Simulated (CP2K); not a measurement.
# Pade/SZV-MOLOPT-SR-GTH (core potential) run of H2O2 (hydrogen peroxide)

Aim: the vertical ionisation energy of H2O2 (hydrogen peroxide) at Pade/SZV-MOLOPT-SR-GTH (core potential), from 2 runs. 

Program for the calculation: CP2K 2026.2.

1 further run of the same task is left out (set aside as unsound or not needed).

**What is known from experiment.**

Hydrogen peroxide is a twisted chain in which a single O–O bond joins two hydroxyl groups turned out of a common plane. In the gas the O–O bond is 1.4518 ± 0.0006 Å long and the O–H bond 0.962 ± 0.001 Å, with an H–O–O angle of 100.0 ± 0.1° and a dihedral angle of 113.7 ± 0.2° [2]. These are equilibrium parameters, fitted to the rotational constants of HOOH, HOOD and DOOD after coupled-cluster corrections for vibration [2]. They can be compared directly with a computed minimum, though they are not wholly independent of theory.

The measured rotational constants describe the vibrating molecule. For the ground state of HOOH, A, B and C are 301730.35, 26168.41 and 25158.11 MHz, and for DOOD 165084.51, 23328.73 and 22018.50 MHz, all quoted from earlier work [2]. Vibrational averaging places them below the constants of the static equilibrium structure, so a calculation at the minimum should give larger ones.

The two hydroxyl groups can also tunnel through the trans barrier between mirror-image forms, which splits the ground state. In HOOD, studied by submillimetre and far-infrared spectroscopy in a flowing gas of mixed isotopologues at room temperature, the splitting is 173461.54 ± 0.02 MHz [2], or roughly 6 cm⁻¹. The fit includes interaction between the two sublevels and gives each its own constants: A, B and C are 212836.71, 24848.38 and 23397.99 MHz in the lower, and 212665.34, 24812.97 and 23447.92 MHz in the upper, with fit uncertainties below 0.1 MHz [2]. A static calculation has no such splitting; it appears only when the torsional motion is solved on the potential. It also depends strongly on isotope, and in HOOH is roughly twice as large.

The infrared bands belong to H₂O₂ in ices and are doubtful as frequencies of the free molecule. After electron-irradiated water ice had been warmed to 170 K and most of the water had sublimed, the residue showed the asymmetric bend at 1389 cm⁻¹, the symmetric bend at 1454 cm⁻¹ and their combination at 2848 cm⁻¹ [3]. In the crystalline water ice at 12 K the combination band lay at 2851 ± 2 cm⁻¹ and was about 45 cm⁻¹ wide [3]. Hydrogen bonding stiffens the bends, the asymmetric one most, and so puts them well above their gas-phase positions. H₂¹⁸O₂, formed at 10 K in an ice grown from acetylene, ¹⁸O₂ and hydrogen atoms, absorbed at 832 and 1384 cm⁻¹ in reflection–absorption spectra [1]; the lower band is probably the O–O stretch.

Sources

[1] "Formation of complex molecules in translucent clouds: Acetaldehyde, vinyl alcohol, ketene, and ethanol via nonenergetic processing of C2H2 ice" (2020, arXiv:2002.06971)
[2] "Accidental Interaction in the Torsional Spectrum of Singly Deuterated Hydrogen Peroxide HOOD" (2021, arXiv:2105.09186)
[3] "Formation of Hydrogen, Oxygen, and Hydrogen Peroxide in Electron Irradiated Crystalline Water Ice" (2005, arXiv:astro-ph/0511548)

The runs below aren't set against these values.

### Step 1. Starting point

H2O2 has 4 atoms, charge 0, and is taken as a singlet. As SMILES, `OO`. Geometry: relaxed at PBE0-D4/def2-TZVP.

Bond lengths: O1–O2 1.426 Å, O1–H3 0.965 Å, O2–H4 0.965 Å. Angles: O1–O2–H4 101.1°, O2–O1–H3 101.1°.

### Step 2. A single-point energy at Pade/SZV-MOLOPT-SR-GTH (core potential)

File molecule.inp:

```
&FORCE_EVAL
 METHOD Quickstep
 &DFT
  BASIS_SET_FILE_NAME BASIS_MOLOPT
  POTENTIAL_FILE_NAME GTH_POTENTIALS
  &QS
   METHOD GPW
   EPS_DEFAULT 1.0E-10
  &END
  # plane-wave cutoff in Ry
  &MGRID
   CUTOFF 400
   REL_CUTOFF 50
   NGRIDS 4
  &END
  &POISSON
   PERIODIC NONE
   POISSON_SOLVER MULTIPOLE
  &END
  # SCF settings
  &SCF
   SCF_GUESS ATOMIC
   EPS_SCF 1.0E-06
   MAX_SCF 100
   ADDED_MOS 3
   &DIAGONALIZATION
    ALGORITHM STANDARD
   &END
   &MIXING
    METHOD BROYDEN_MIXING
    ALPHA 0.2
    NBUFFER 4
   &END
  &END
  &XC
   &XC_FUNCTIONAL PADE
   &END
  &END
  &PRINT
   &MOMENTS
    PERIODIC F
    REFERENCE COM
    MAX_MOMENT 1
   &END
   &MO ON
    ENERGIES T
    OCCUPATION_NUMBERS T
    NDIGITS 6
    &EACH
     QS_SCF 0
    &END
    ADD_LAST NUMERIC
   &END
   &HIRSHFELD OFF
   &END
  &END
 &END
 # atoms, cell and kinds
 &SUBSYS
  # vacuum box
  &CELL
   ABC 7.7 9.1 8.2
   PERIODIC NONE
  &END
  &COORD
   O      3.480550     4.042500     4.249350
   O      4.015650     5.352000     4.425650
   H      4.153750     3.506600     4.686150
   H      4.219450     5.593400     3.513850
  &END
  &KIND O
   BASIS_SET SZV-MOLOPT-SR-GTH-q6
   POTENTIAL GTH-PADE-q6
  &END
  &KIND H
   BASIS_SET SZV-MOLOPT-SR-GTH-q1
   POTENTIAL GTH-PADE-q1
  &END
 &END
&END

&GLOBAL
 PROJECT molecule
 RUN_TYPE ENERGY
 PRINT_LEVEL MEDIUM
&END
```

Command:

```console
$ OMP_NUM_THREADS=1 cp2k.psmp -i molecule.inp > molecule.out 2>&1
```

The log of the run, cut to the lines that bear on the results:

```text
CP2K| version string:                                       CP2K version 2026.2
[...]
 GLOBAL| Method name                                                        CP2K
[...]
 GLOBAL| Run type                                                         ENERGY
[...]
 DFT| Spin restricted Kohn-Sham (RKS) calculation                            RKS
 DFT| Multiplicity                                                             1
[...]
 DFT| Charge                                                                   0
[...]
 FUNCTIONAL| PADE:
 QS| Method:                                                                 GPW
[...]
 QS| Density cutoff [a.u.]:                                                200.0
[...]
 QS| Relative density cutoff [a.u.]:                                        25.0
[...]
                             - Atoms:                                          4
[...]
                             - Spherical basis functions:                     10
[...]
 Number of electrons:                                                         14
[...]
     1 NoMix/Diag. 0.20E+00    0.2     0.80764599       -32.8986793024 -3.29E+01
[...]
    23 Broy./Diag. 0.20E+00    0.3     0.00000077       -32.9495667369  2.08E-07
  *** SCF run converged in    23 steps ***
[...]
  Overlap energy of the core charge distribution:               0.00000006648689
  Self energy of the core charge distribution:                -84.84483317409089
  Core Hamiltonian energy:                                     24.58633077700941
  Hartree energy:                                              34.82954608155643
  Exchange-correlation energy:                                 -7.52061048784776
  Total energy:                                               -32.94956673688593
[...]
                     Mulliken Population Analysis
 #  Atom  Element  Kind  Atomic population                           Net charge
       1     O        1          6.404520                             -0.404520
       2     O        1          6.404501                             -0.404501
       3     H        2          0.595474                              0.404526
       4     H        2          0.595505                              0.404495
 # Total charge                             14.000000                  0.000000
[...]
  Dipole moment [Debye]
    X=  0.1898050E+01 Y= -0.6375611E+00 Z= -0.1027973E+01  Total=      2.2507346
 ENERGY| Total FORCE_EVAL ( QS ) energy [hartree]            -32.949566736885927
[...]
```

Wall time 7.5 s (1 thread of Arm Neoverse V1, shared host); peak memory 0.72 GiB.

### Step 3. The doublet cation

File gas.inp:

```
&FORCE_EVAL
   METHOD QUICKSTEP
   &DFT
      BASIS_SET_FILE_NAME BASIS_MOLOPT
      POTENTIAL_FILE_NAME GTH_POTENTIALS
      CHARGE 1
      MULTIPLICITY 2
      UKS T
      # Quickstep
      &QS
         METHOD GPW
         EPS_DEFAULT 1.0E-10
      &END QS
      &MGRID
         CUTOFF 400
         REL_CUTOFF 50
         NGRIDS 4
      &END MGRID
      &POISSON
         PERIODIC NONE
         POISSON_SOLVER MULTIPOLE
      &END POISSON
      &SCF
         SCF_GUESS ATOMIC
         EPS_SCF 1.0E-06
         MAX_SCF 40
         &OT
            MINIMIZER DIIS
            PRECONDITIONER FULL_ALL
         &END OT
         &OUTER_SCF
            EPS_SCF 1.0E-06
            MAX_SCF 10
         &END OUTER_SCF
      &END SCF
      # exchange and correlation
      &XC
         &XC_FUNCTIONAL PADE
         &END XC_FUNCTIONAL
      &END XC
      &PRINT
         &MOMENTS
            PERIODIC F
            REFERENCE COM
            MAX_MOMENT 1
         &END MOMENTS
         &MO_CUBES
            NLUMO 5
            NHOMO -1
            WRITE_CUBE F
         &END MO_CUBES
         &HIRSHFELD OFF
         &END HIRSHFELD
      &END PRINT
   &END DFT
   # atoms, cell and kinds
   &SUBSYS
      &CELL
         ABC 7.7 9.1 8.2
         PERIODIC NONE
      &END CELL
      &COORD
         O     -0.486800    -0.581100     0.030600
         O      0.048300     0.728400     0.206900
         H      0.186400    -1.117000     0.467400
         H      0.252100     0.969800    -0.704900
      &END COORD
      &TOPOLOGY
         &CENTER_COORDINATES
         &END CENTER_COORDINATES
      &END TOPOLOGY
      &KIND O
         BASIS_SET SZV-MOLOPT-SR-GTH-q6
         POTENTIAL GTH-PADE-q6
      &END KIND
      &KIND H
         BASIS_SET SZV-MOLOPT-SR-GTH-q1
         POTENTIAL GTH-PADE-q1
      &END KIND
   &END SUBSYS
&END FORCE_EVAL

&GLOBAL
   PROJECT gas
   RUN_TYPE ENERGY
   PRINT_LEVEL MEDIUM
&END GLOBAL
```

Command:

```console
$ OMP_NUM_THREADS=1 cp2k.psmp -i gas.inp -o gas.out
```

The log of the run, cut to the lines that bear on the results:

```text
CP2K| version string:                                       CP2K version 2026.2
[...]
 GLOBAL| Method name                                                        CP2K
[...]
 GLOBAL| Run type                                                         ENERGY
[...]
 DFT| Spin unrestricted (spin-polarized) Kohn-Sham calculation               UKS
 DFT| Multiplicity                                                             2
[...]
 DFT| Charge                                                                   1
[...]
 FUNCTIONAL| PADE:
 QS| Method:                                                                 GPW
[...]
 QS| Density cutoff [a.u.]:                                                200.0
[...]
 QS| Relative density cutoff [a.u.]:                                        25.0
[...]
                             - Atoms:                                          4
[...]
                             - Spherical basis functions:                     10
[...]
 Number of electrons:                                                          7
[...]
     1 OT DIIS     0.15E+00    0.4     0.21613169       -31.6081596326 -3.16E+01
[...]
    24 OT DIIS     0.15E+00    0.5     0.00000062       -32.5033041384 -5.54E-11
  *** SCF run converged in    24 steps ***
[...]
  Overlap energy of the core charge distribution:               0.00000006648689
  Self energy of the core charge distribution:                -84.84483317409089
  Core Hamiltonian energy:                                     22.81624374402195
  Hartree energy:                                              36.42197689535245
  Exchange-correlation energy:                                 -6.89669167013566
  Total energy:                                               -32.50330413836525
[...]
                     Mulliken Population Analysis
 #  Atom  Element  Kind  Atomic population (alpha,beta) Net charge  Spin moment
       1     O        1         3.290613     2.785997    -0.076610     0.504615
       2     O        1         3.290541     2.786192    -0.076733     0.504350
       3     H        2         0.209415     0.213935     0.576650    -0.004521
       4     H        2         0.209431     0.213876     0.576693    -0.004445
 # Total charge and spin        7.000000     6.000000     1.000000     1.000000
[...]
 HOMO - LUMO gap [eV] :    0.679329
 ENERGY| Total FORCE_EVAL ( QS ) energy [hartree]            -32.503304138365252
[...]
```

Wall time 13 s (1 thread of Arm Neoverse V1, shared host); peak memory 0.54 GiB.

### Step 4. Results

Level: Pade/SZV-MOLOPT-SR-GTH (core potential).

```
                                          quantity         value
                        singlet H2O2: total energy  -32.94957 Eh
                       singlet H2O2: dipole moment        2.25 D
                         singlet H2O2: HOMO energy      -5.82 eV
                         singlet H2O2: LUMO energy      -0.26 eV
                       singlet H2O2: HOMO–LUMO gap       5.56 eV
                      doublet cation: total energy  -32.50330 Eh
doublet cation: HOMO energy (highest over α and β)     -19.10 eV
 doublet cation: LUMO energy (lowest over α and β)     -18.42 eV
                              doublet cation: ⟨S²⟩         0.750
vertical ionisation energy (to the doublet cation)     12.143 eV
```

The vertical ionisation energy comes to 12.14 eV (1172 kJ/mol). −ε(HOMO) before ionisation, 5.82 eV, is 6.32 eV below this ionisation energy. In a minimal basis such a difference can be off by several eV, whatever the method.
